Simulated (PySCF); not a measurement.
**NO+ (nitrosonium) at r2SCAN/aug-cc-pVTZ**

What is the vertical singlet–triplet gap of NO+ (nitrosonium) at r2SCAN/aug-cc-pVTZ? Input form: a Python script.

The results are computed with PySCF 2.14.0.

2 further runs of the same task are left out: 2 set aside as unsound or not needed. Runs told in other sessions of the task aren't counted.

### 1 The system as given

NO+ has 2 atoms, charge +1, and is taken as a singlet. As SMILES, `N#[O+]`. The bond length is the measured one.

Bond lengths: N1–O2 1.063 Å.

### 2 The energy at r2SCAN/aug-cc-pVTZ

The input, input.py:

```python
# nitrosyl
from pyscf import gto, dft

mol = gto.Mole()
mol.atom = 'N 0.000000 0.000000 0.000000; O 0.000000 0.000000 1.063220'
mol.basis = 'aug-cc-pvtz'
mol.charge = 1
mol.max_memory = 1860
mol.verbose = 4
mol.build()

ks = dft.RKS(mol)
ks.xc = 'r2scan'
ks.grids.level = 5
ks.conv_tol = 1e-10
ks.kernel()
if not ks.converged:
    ks = ks.newton().run(ks.mo_coeff, ks.mo_occ)

energy = ks.e_tot
print('E = %.10f Eh' % energy)
```

On the command line:

```console
$ OMP_NUM_THREADS=1 python input.py
```

Log:

```text
PySCF version 2.14.0

[INPUT] num. atoms = 2
[INPUT] num. electrons = 14
[INPUT] charge = 1
[INPUT] spin (= nelec alpha-beta = 2S) = 0
[INPUT] symmetry False subgroup None
[INPUT] Mole.unit = angstrom
[INPUT] Symbol           X                Y                Z      unit          X                Y                Z       unit  Magmom
[INPUT]  1 N      0.000000000000   0.000000000000   0.000000000000 AA    0.000000000000   0.000000000000   0.000000000000 Bohr   0.0
[INPUT]  2 O      0.000000000000   0.000000000000   1.063220000000 AA    0.000000000000   0.000000000000   2.009194610160 Bohr   0.0

nuclear repulsion = 27.8718645355806
number of shells = 26
number of NR pGTOs = 116
number of NR cGTOs = 92
basis = aug-cc-pvtz
ecp = {}

******** <class 'pyscf.dft.rks.RKS'> ********
method = RKS
initial guess = minao
damping factor = 0
level_shift factor = 0
DIIS = <class 'pyscf.scf.diis.CDIIS'>
diis_start_cycle = 1
diis_space = 8
diis_damp = 0
SCF conv_tol = 1e-10
SCF conv_tol_grad = None
SCF max_cycles = 50
direct_scf = True
direct_scf_tol = 1e-13
XC library pyscf.dft.libxc version 7.0.0
    S. Lehtola, C. Steigemann, M. J.T. Oliveira, and M. A.L. Marques.,  SoftwareX 7, 1–5 (2018)
XC functionals = r2scan
    J. W. Furness, A. D. Kaplan, J. Ning, J. P. Perdew, and J. Sun.,  J. Phys. Chem. Lett. 11, 8208-8215 (2020)
    J. W. Furness, A. D. Kaplan, J. Ning, J. P. Perdew, and J. Sun.,  J. Phys. Chem. Lett. 11, 9248-9248 (2020)
    J. W. Furness, A. D. Kaplan, J. Ning, J. P. Perdew, and J. Sun.,  J. Phys. Chem. Lett. 11, 8208-8215 (2020)
    J. W. Furness, A. D. Kaplan, J. Ning, J. P. Perdew, and J. Sun.,  J. Phys. Chem. Lett. 11, 9248-9248 (2020)
radial grids:
    Treutler-Ahlrichs [JCP 102, 346 (1995); DOI:10.1063/1.469408] (M4) radial grids

becke partition: Becke, JCP 88, 2547 (1988); DOI:10.1063/1.454033
pruning grids: <function nwchem_prune>
grids dens level: 5
symmetrized grids: False
atomic radii adjust function: <function treutler_atomic_radii_adjust>
small_rho_cutoff = 0
Set gradient conv threshold to 1e-05
Initial guess from minao.
tot grids = 85096
init E= -130.307634420816
  HOMO = -0.461022460832954  LUMO = -0.109908135056279  gap/eV = 9.55431
cycle= 1 E= -129.457191316928  delta_E= 0.85  |g|= 0.562  |ddm|= 1.23
  HOMO = -0.946737149639741  LUMO = -0.598825764976494  gap/eV = 9.46715
cycle= 2 E= -129.11407385804  delta_E= 0.343  |g|= 1.57  |ddm|= 0.767
  HOMO = -0.913879934005589  LUMO = -0.574888583110808  gap/eV = 9.22442
cycle= 3 E= -129.51778760257  delta_E= -0.404  |g|= 0.241  |ddm|= 0.568
  HOMO = -0.876956707992971  LUMO = -0.531290316038367  gap/eV = 9.40606
cycle= 4 E= -129.526532809923  delta_E= -0.00875  |g|= 0.00909  |ddm|= 0.0962
  HOMO = -0.87222869042634  LUMO = -0.526152730565507  gap/eV = 9.41721
cycle= 5 E= -129.526543133281  delta_E= -1.03e-05  |g|= 0.0026  |ddm|= 0.0172
  HOMO = -0.871763645459211  LUMO = -0.525859171913748  gap/eV = 9.41254
cycle= 6 E= -129.526544336643  delta_E= -1.2e-06  |g|= 0.000238  |ddm|= 0.00285
  HOMO = -0.871812791296783  LUMO = -0.5258816614526  gap/eV = 9.41327
cycle= 7 E= -129.526544344984  delta_E= -8.34e-09  |g|= 3.81e-05  |ddm|= 0.000123
  HOMO = -0.871808318404366  LUMO = -0.525876475262229  gap/eV = 9.41328
cycle= 8 E= -129.526544345226  delta_E= -2.43e-10  |g|= 5.59e-06  |ddm|= 4.34e-05
  HOMO = -0.871808063122014  LUMO = -0.525876450733114  gap/eV = 9.41328
cycle= 9 E= -129.526544345232  delta_E= -5.97e-12  |g|= 2.44e-07  |ddm|= 4.24e-06
  HOMO = -0.871808152742322  LUMO = -0.525876495382538  gap/eV = 9.41328
Extra cycle  E= -129.526544345232  delta_E= 1.14e-13  |g|= 7.37e-07  |ddm|= 3.44e-07
converged SCF energy = -129.526544345232
E = -129.5265443452 Eh
```

Run time: 9.3 s. Hardware: 1 thread of Arm Neoverse V2, shared host; peak memory 0.47 GiB.

### 3 The triplet, same level

The input, mol.xyz:

```xyz
2
NO
N      0.000000     0.000000     0.000000
O      0.000000     0.000000     1.063220
```

The input, job.py:

```python
from pyscf import gto, dft

mol = gto.M(
    atom='mol.xyz',
    verbose=4,
    max_memory=1860,
    basis='aug-cc-pvtz',
    charge=1,
    spin=2,
)

mf = dft.UKS(mol)
mf.xc = 'r2scan'
mf.grids.level = 5
mf.conv_tol = 1e-10
mf.kernel()
if not mf.converged:
    mf = mf.newton().run(mf.mo_coeff, mf.mo_occ)

energy = mf.e_tot
print('E(%s) = %.9f' % ('R2SCAN', energy))
```

On the command line:

```console
$ OMP_NUM_THREADS=1 python job.py
```

Log:

```text
PySCF version 2.14.0

[INPUT] num. atoms = 2
[INPUT] num. electrons = 14
[INPUT] charge = 1
[INPUT] spin (= nelec alpha-beta = 2S) = 2
[INPUT] symmetry False subgroup None
[INPUT] Mole.unit = angstrom
[INPUT] Symbol           X                Y                Z      unit          X                Y                Z       unit  Magmom
[INPUT]  1 N      0.000000000000   0.000000000000   0.000000000000 AA    0.000000000000   0.000000000000   0.000000000000 Bohr   0.0
[INPUT]  2 O      0.000000000000   0.000000000000   1.063220000000 AA    0.000000000000   0.000000000000   2.009194610160 Bohr   0.0

nuclear repulsion = 27.8718645355806
number of shells = 26
number of NR pGTOs = 116
number of NR cGTOs = 92
basis = aug-cc-pvtz
ecp = {}

******** <class 'pyscf.dft.uks.UKS'> ********
method = UKS
initial guess = minao
damping factor = 0
level_shift factor = 0
DIIS = <class 'pyscf.scf.diis.CDIIS'>
diis_start_cycle = 1
diis_space = 8
diis_damp = 0
SCF conv_tol = 1e-10
SCF conv_tol_grad = None
SCF max_cycles = 50
direct_scf = True
direct_scf_tol = 1e-13
number electrons alpha = 8  beta = 6
XC library pyscf.dft.libxc version 7.0.0
    S. Lehtola, C. Steigemann, M. J.T. Oliveira, and M. A.L. Marques.,  SoftwareX 7, 1–5 (2018)
XC functionals = r2scan
    J. W. Furness, A. D. Kaplan, J. Ning, J. P. Perdew, and J. Sun.,  J. Phys. Chem. Lett. 11, 8208-8215 (2020)
    J. W. Furness, A. D. Kaplan, J. Ning, J. P. Perdew, and J. Sun.,  J. Phys. Chem. Lett. 11, 9248-9248 (2020)
    J. W. Furness, A. D. Kaplan, J. Ning, J. P. Perdew, and J. Sun.,  J. Phys. Chem. Lett. 11, 8208-8215 (2020)
    J. W. Furness, A. D. Kaplan, J. Ning, J. P. Perdew, and J. Sun.,  J. Phys. Chem. Lett. 11, 9248-9248 (2020)
radial grids:
    Treutler-Ahlrichs [JCP 102, 346 (1995); DOI:10.1063/1.469408] (M4) radial grids

becke partition: Becke, JCP 88, 2547 (1988); DOI:10.1063/1.454033
pruning grids: <function nwchem_prune>
grids dens level: 5
symmetrized grids: False
atomic radii adjust function: <function treutler_atomic_radii_adjust>
small_rho_cutoff = 0
Set gradient conv threshold to 1e-05
tot grids = 85096
init E= -130.307634420816

[... the frontier-level lines of each cycle are left out ...]



cycle= 1 E= -129.131372426336  delta_E= 1.18  |g|= 0.515  |ddm|= 1.03


cycle= 2 E= -128.194406550561  delta_E= 0.937  |g|= 1.67  |ddm|= 0.896


cycle= 3 E= -129.239861939394  delta_E= -1.05  |g|= 0.207  |ddm|= 0.709


cycle= 4 E= -129.253453875156  delta_E= -0.0136  |g|= 0.0247  |ddm|= 0.0869


cycle= 5 E= -129.253885808523  delta_E= -0.000432  |g|= 0.00889  |ddm|= 0.0259


cycle= 6 E= -129.2539838578  delta_E= -9.8e-05  |g|= 0.0058  |ddm|= 0.0122


cycle= 7 E= -129.254024927741  delta_E= -4.11e-05  |g|= 0.00174  |ddm|= 0.00932


cycle= 8 E= -129.254028999894  delta_E= -4.07e-06  |g|= 0.000472  |ddm|= 0.00277


cycle= 9 E= -129.254029349061  delta_E= -3.49e-07  |g|= 0.000198  |ddm|= 0.00107


cycle= 10 E= -129.254029362643  delta_E= -1.36e-08  |g|= 2.18e-05  |ddm|= 9.12e-05


cycle= 11 E= -129.254029362891  delta_E= -2.48e-10  |g|= 4.72e-06  |ddm|= 2.44e-05


cycle= 12 E= -129.254029362906  delta_E= -1.53e-11  |g|= 1.72e-06  |ddm|= 9.59e-06


Extra cycle  E= -129.254029362913  delta_E= -6.57e-12  |g|= 2.71e-06  |ddm|= 9.21e-06
converged SCF energy = -129.254029362913  <S^2> = 2.016221  2S+1 = 3.0107946
E(R2SCAN) = -129.254029363
```

Wall time 23 s (1 thread of Arm Neoverse V2, shared host); peak memory 0.48 GiB.

### 4 What came out

At r2SCAN/aug-cc-pVTZ:

```
                                        quantity          value
                           singlet: total energy  -129.52654 Eh
                            singlet: HOMO energy      -23.72 eV
                            singlet: LUMO energy      -14.31 eV
                          singlet: HOMO–LUMO gap        9.41 eV
                           triplet: total energy  -129.25403 Eh
     triplet: HOMO energy (highest over α and β)      -15.91 eV
                                   triplet: ⟨S²⟩          2.016
vertical energy of the triplet above the singlet       7.416 eV
```

**Reading.** At this shape the triplet lies 7.42 eV (171 kcal/mol) above the singlet.
